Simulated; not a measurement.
**HS (doublet): correlated methods under varied settings**

Aim: run HS (doublet) at one geometry under a spread of methods and options, and see what each costs and gives.

The runs use an electronic-structure code, Gaussian basis; the settings change from run to run.

16 further runs of the same task are left out: 7 that didn't finish, 9 set aside as unsound or not needed.

## (1) The system

The geometry is a PBE0/def2-TZVPD stationary point (not a proven minimum) of the parent state, kept for this charge and spin.

2 atoms, charge 0, spin multiplicity 2.

Atoms are counted from 1 here; the program's logs count them from 0.

No contacts short enough for the rule that draws bonds.

## (2) NEVPT2(1,6)/6-31++G**

File in.yaml:

```yaml
crystal:
  periodic: [false, false, false]
  atoms:
    - {symbol: S, position_ang: [0.000000, 0.000000, 0.000000]}
    - {symbol: H, position_ang: [0.000000, 0.000000, 1.948400]}
basis:
  gaussian: {orbitals: "6-31++G**"}
magnetization: {spin_polarized: false, initial_magnetization: 1}
correlation: {method: sc_nevpt2, electrons: all, active_space: {window: {electrons: 1, orbitals: 6}}}
```

Launch:

```sh
> dft run in.yaml --threads 1 --pin off --events-out ev --progress --plain --max-ram 2393MiB
```

Standard output:

```text
Functional definition: HF
  name "HF"
  cite "Fock, Z. Phys. 61, 126 (1930) doi:10.1007/BF01340294"
  parent pbe
  exchange = exact_x
  correlation = 0
247 factors; integrals over basis functions are off by at most 1.4e-3 eV
mean field evaluation 1: about -10829.1830 eV, gradient 7.2e0 eV
mean field evaluation 2: about -10829.1859 eV, gradient 7.2e0 eV
mean field evaluation 4: about -10829.5819 eV, gradient 8.0e-1 eV
mean field evaluation 8: about -10829.5873 eV, gradient 1.9e-1 eV
mean field evaluation 16: about -10829.5328 eV, gradient 2.9e0 eV
mean field -10829.58752105 eV, -397.9800008406 hartree, gradient 1.7e-6 eV, S^2 0.750000; 2 other end points of the search recorded, 0 dependent functions left out
reference -10829.58752105 eV, -397.9800008406 hartree; 9, 8 occupied and 20, 21 virtual orbitals, 247 factors
state -10829.58752105 eV, -397.9800008406 hartree
state -10829.58752105 eV, -397.9800008406 hartree; corrected -10832.96972369 eV, -398.1042944948 hartree
WARN: 5 active orbitals are nearly empty or full. The corrections depend on them more than the energy does, and are more stable in an active space without them
Total energy: -10832.96972369 eV, -398.1042944948 hartree
```

Run time: 2.6 s. Hardware: 1 thread of Intel Xeon at 2.50GHz, shared host.

From the report: 2 determinants; active occupations 1.00, 0.00, 0.00, 0.00, 0.00, 0.00. The report marks this result as in doubt.

## (3) CISDT/def2-SVP

File in.yaml:

```yaml
crystal:
  periodic: [false, false, false]
  atoms:
    - {symbol: S, position_ang: [0.000000, 0.000000, 0.000000]}
    - {symbol: H, position_ang: [0.000000, 0.000000, 1.948400]}
basis:
  gaussian: {orbitals: def2-SVP}
magnetization: {spin_polarized: false, initial_magnetization: 1}
correlation: {active_space: {ras: {orbitals: [3, 1, 14], electrons: 7, max_holes: 3, max_particles: 3}, fixed_orbitals: true}}
```

The command is unchanged.

Standard output:

```text
Functional definition: HF
  name "HF"
  cite "Fock, Z. Phys. 61, 126 (1930) doi:10.1007/BF01340294"
  parent pbe
  exchange = exact_x
  correlation = 0
211 factors; integrals over basis functions are off by at most 2.1e-3 eV
mean field evaluation 1: about -10826.2488 eV, gradient 7.4e0 eV
mean field evaluation 2: about -10826.2562 eV, gradient 7.4e0 eV
mean field evaluation 4: about -10826.6419 eV, gradient 7.8e-1 eV
mean field evaluation 8: about -10826.6461 eV, gradient 1.9e-3 eV
mean field evaluation 16: about -10826.6461 eV, gradient 2.1e-2 eV
mean field -10826.64609987 eV, -397.8719056057 hartree, gradient 1.7e-6 eV, S^2 0.750000; 2 other end points of the search recorded, 0 dependent functions left out
reference -10826.64609987 eV, -397.8719056057 hartree; 9, 8 occupied and 14, 15 virtual orbitals, 211 factors
state -10830.70094382 eV, -398.0209183727 hartree
Total energy: -10830.70094382 eV, -398.0209183727 hartree
```

Run time: 2.9 s. Hardware: 1 thread of Intel Xeon at 2.50GHz, shared host.

From the report: 16,116 determinants.

## (4) CCSD on ROHF/cc-pVDZ

File in.yaml:

```yaml
crystal:
  periodic: [false, false, false]
  atoms:
    - {symbol: S, position_ang: [0.000000, 0.000000, 0.000000]}
    - {symbol: H, position_ang: [0.000000, 0.000000, 1.948400]}
basis:
  gaussian: {orbitals: cc-pVDZ}
magnetization: {spin_polarized: false, initial_magnetization: 1}
correlation: {method: ccsd, electrons: valence}
```

The command is unchanged.

Standard output (excerpt; [...] marks lines left out):

```text
Functional definition: HF
  name "HF"
  cite "Fock, Z. Phys. 61, 126 (1930) doi:10.1007/BF01340294"
  parent pbe
[...]
238 factors; integrals over basis functions are off by at most 2.3e-3 eV
[...]
mean field -10830.19715278 eV, -398.0024043935 hartree, gradient 7.9e-6 eV, S^2 0.750000; 4 other end points of the search recorded, 0 dependent functions left out
[...]
determinant -10830.19715278 eV, -398.0024043935 hartree, with singles and doubles -10834.36467565 eV, -398.1555580339 hartree
determinant -10828.00236899 eV, -397.9217475769 hartree, with singles and doubles -10831.55872558 eV, -398.0524412710 hartree
determinant -10826.91553265 eV, -397.8818070781 hartree, with singles and doubles -10830.72454312 eV, -398.0217856310 hartree
5 core orbitals not correlated: weight in the atoms' cores, before any rotation towards them, 1.000 or more for the frozen orbitals, at most 0.000 for the correlated occupied ones
reference -10830.19715278 eV, -398.0024043935 hartree; 4, 3 occupied and 14, 15 virtual orbitals, 238 factors
second order -3.30847999 eV of doubles, -0.07566606 eV of singles
cycle   1  -4.16818698 eV  change   -6.6e-4 eV  update   1.1e-3
[...]
cycle   9  -4.16890501 eV  change   -7.0e-9 eV  update   1.6e-6
Total energy: -10834.36605780 eV, -398.1556088270 hartree
```

Run time: 4.1 s. Hardware: 1 thread of Intel Xeon at 2.50GHz, shared host.

From the report: correlation -4.1689 eV; T1 0.025; largest double amplitude 0.21.

## (5) CISD/def2-mTZVP

File in.yaml:

```yaml
crystal:
  periodic: [false, false, false]
  atoms:
    - {symbol: S, position_ang: [0.000000, 0.000000, 0.000000]}
    - {symbol: H, position_ang: [0.000000, 0.000000, 1.948400]}
basis:
  gaussian: {orbitals: def2-mTZVP}
magnetization: {spin_polarized: false, initial_magnetization: 1}
correlation: {active_space: {ras: {orbitals: [3, 1, 16], electrons: 7, max_holes: 2, max_particles: 2}, fixed_orbitals: true}}
scf: {lower_state_search: off}
```

Launched as before.

Standard output:

```text
Functional definition: HF
  name "HF"
  cite "Fock, Z. Phys. 61, 126 (1930) doi:10.1007/BF01340294"
  parent pbe
  exchange = exact_x
  correlation = 0
these checks for a lower state are left out or cut short: stability, starts, cluster_reference, orbital_swaps, neighbouring_geometries, increment
229 factors; integrals over basis functions are off by at most 5.5e-4 eV
mean field evaluation 1: about -10829.7703 eV, gradient 7.4e0 eV
mean field evaluation 2: about -10829.7703 eV, gradient 7.4e0 eV
mean field evaluation 4: about -10830.1697 eV, gradient 8.7e-1 eV
mean field evaluation 8: about -10830.1751 eV, gradient 1.3e-3 eV
mean field -10830.17509377 eV, -398.0015937396 hartree, gradient 2.4e-6 eV, S^2 0.750000; 0 other end points of the search recorded, 0 dependent functions left out
reference -10830.17509377 eV, -398.0015937396 hartree; 9, 8 occupied and 16, 17 virtual orbitals, 229 factors
state -10834.12980469 eV, -398.1469266853 hartree
Total energy: -10834.12980469 eV, -398.1469266853 hartree
Checks for a lower state left out: stability, starts, cluster_reference, orbital_swaps, neighbouring_geometries, increment
```

Wall time 1.4 s (1 thread of Intel Xeon at 2.50GHz, shared host).

From the report: 1,819 determinants.

## (6) BCCD on UHF/def2-mTZVP

File in.yaml:

```yaml
crystal:
  periodic: [false, false, false]
  atoms:
    - {symbol: S, position_ang: [0.000000, 0.000000, 0.000000]}
    - {symbol: H, position_ang: [0.000000, 0.000000, 1.948400]}
basis:
  gaussian: {orbitals: def2-mTZVP}
magnetization: {spin_polarized: true, initial_magnetization: 1}
correlation: {method: bccd, electrons: outside_noble_gas}
scf: {lower_state_search: light}
```

Same command.

Standard output (excerpt; [...] marks lines left out):

```text
Functional definition: HF
  name "HF"
  cite "Fock, Z. Phys. 61, 126 (1930) doi:10.1007/BF01340294"
  parent pbe
[...]
229 factors; integrals over basis functions are off by at most 5.5e-4 eV
[...]
mean field -10830.66016872 eV, -398.0194199155 hartree, gradient 1.5e-6 eV, S^2 1.232060; 14 other end points of the search recorded, 0 dependent functions left out
determinant -10830.66016872 eV, -398.0194199155 hartree, with singles and doubles -10834.31791212 eV, -398.1538395059 hartree
determinant -10830.36144382 eV, -398.0084419778 hartree, with singles and doubles -10834.28239360 eV, -398.1525342244 hartree
determinant -10829.14947218 eV, -397.9639028413 hartree, with singles and doubles -10832.16463959 eV, -398.0747082000 hartree
determinant -10828.76430676 eV, -397.9497482732 hartree, with singles and doubles -10831.81856841 eV, -398.0619903188 hartree
determinant -10828.10436168 eV, -397.9254957388 hartree, with singles and doubles -10831.60173681 eV, -398.0540219043 hartree
determinant -10828.05859125 eV, -397.9238137069 hartree, with singles and doubles -10830.92076230 eV, -398.0289965529 hartree
determinant -10830.66016872 eV, -398.0194199155 hartree, with singles and doubles -10834.32702064 eV, -398.1541742381 hartree
determinant -10830.36144382 eV, -398.0084419778 hartree, with singles and doubles -10834.29114190 eV, -398.1528557185 hartree
5 core orbitals not correlated: weight in the atoms' cores, before any rotation towards them, 1.000 or more for the frozen orbitals, at most 0.000 for the correlated occupied ones
reference -10830.66016872 eV, -398.0194199155 hartree; 4, 3 occupied and 16, 17 virtual orbitals, 229 factors
second order -2.67132952 eV of doubles, -0.00000000 eV of singles
cycle   1  -3.76374776 eV  change   -9.7e-2 eV  update   4.6e-2
[...]
cycle  14  -3.67819919 eV  change    5.2e-6 eV  update   1.7e-6
Total energy: -10834.33836791 eV, -398.1545912425 hartree
```

Wall time 8.6 s (1 thread of Intel Xeon at 2.50GHz, shared host).

From the report: ⟨S²⟩ of the determinant 1.232 (pure doublet: 0.75); correlation -3.6782 eV; largest double amplitude 0.21.

## (7) The runs in one table

 † marks a result that the program doubts.

| level | correlated | functions | energy (eV) | time |
| --- | --- | --- | --- | --- |
| NEVPT2(1,6)/6-31++G** † | all | 29 | -10832.9697 | 2.6 s |
| CISDT/def2-SVP | valence | 23 | -10830.7009 | 2.9 s |
| CCSD on ROHF/cc-pVDZ | valence | 23 | -10834.3661 | 4.1 s |
| CISD/def2-mTZVP | outside noble gas | 25 | -10834.1298 | 1.4 s |
| BCCD on UHF/def2-mTZVP | outside noble gas | 25 | -10834.3384 | 8.6 s |

## (8) Results

| quantity | value |
| --- | --- |
| runs | 5 |
| quickest | CISD/def2-mTZVP, 1.4 s |
| slowest | BCCD on UHF/def2-mTZVP, 8.6 s |

Total energies in different bases, with other cores or another treatment of relativity can't be set against each other. BCCD on UHF/def2-mTZVP took 6 times as long as CISD/def2-mTZVP; the jobs differ in more than the method.
